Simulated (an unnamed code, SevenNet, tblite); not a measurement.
## Chalcopyrite ZnGeP2: properties by level of theory

Reference values: lattice constant a 5.463 Å (measured, temperature not stated, no zero-point or thermal correction; as tabulated in Rashkeev et al. (1999), arXiv:cond-mat/9809378); lattice parameter c 10.74 Å (measured, temperature not stated, not corrected to a static lattice; as tabulated in Rashkeev et al. (1999), arXiv:cond-mat/9809378).

```csv
level (code),lattice parameter a (Å),lattice parameter c (Å)
GFN2-xTB (tblite),5.604,10.805
SevenNet-l3i5 (SevenNet),?,?
LDA (unnamed code),5.374,?
PBEsol (unnamed code),5.425,10.708
RPBE (unnamed code),5.555,10.937
PBE-D3(BJ) (unnamed code),?,10.711
```

**Question.** What belongs in the gaps?

**Answer.** 
- SevenNet-l3i5 (SevenNet), lattice parameter a (Å): 5.498
- SevenNet-l3i5 (SevenNet), lattice parameter c (Å): 10.862
- LDA (unnamed code), lattice parameter c (Å): 10.625
- PBE-D3(BJ) (unnamed code), lattice parameter a (Å): 5.432

Differences from the reference values (errors of the level alone only where the reference is corrected to a static lattice):

```
level          lattice constant a (%)  lattice parameter c (%)
-------------  ----------------------  -----------------------
GFN2-xTB                        +2.58                    +0.61
SevenNet-l3i5                   +0.64                    +1.14
LDA                             -1.63                    -1.07
PBEsol                          -0.70                    -0.30
RPBE                            +1.68                    +1.83
PBE-D3(BJ)                      -0.57                    -0.27
```

Nearest: lattice constant a, not ranked (reference at room or unstated temperature); lattice parameter c, not ranked (reference at room or unstated temperature).

Machine-learned potentials (SevenNet-l3i5) are trained on DFT data, which may include these solids.

Caveats: the method was fitted mainly to molecules (GFN2-xTB); the run uses a supercell at the zone centre in place of a k mesh (GFN2-xTB). The unnamed code's density-functional and Hartree–Fock values are scalar-relativistic unless marked +SOC, with PAW data made under PBE.

Differences are worked out from the printed values.

Computed values are for the static lattice.
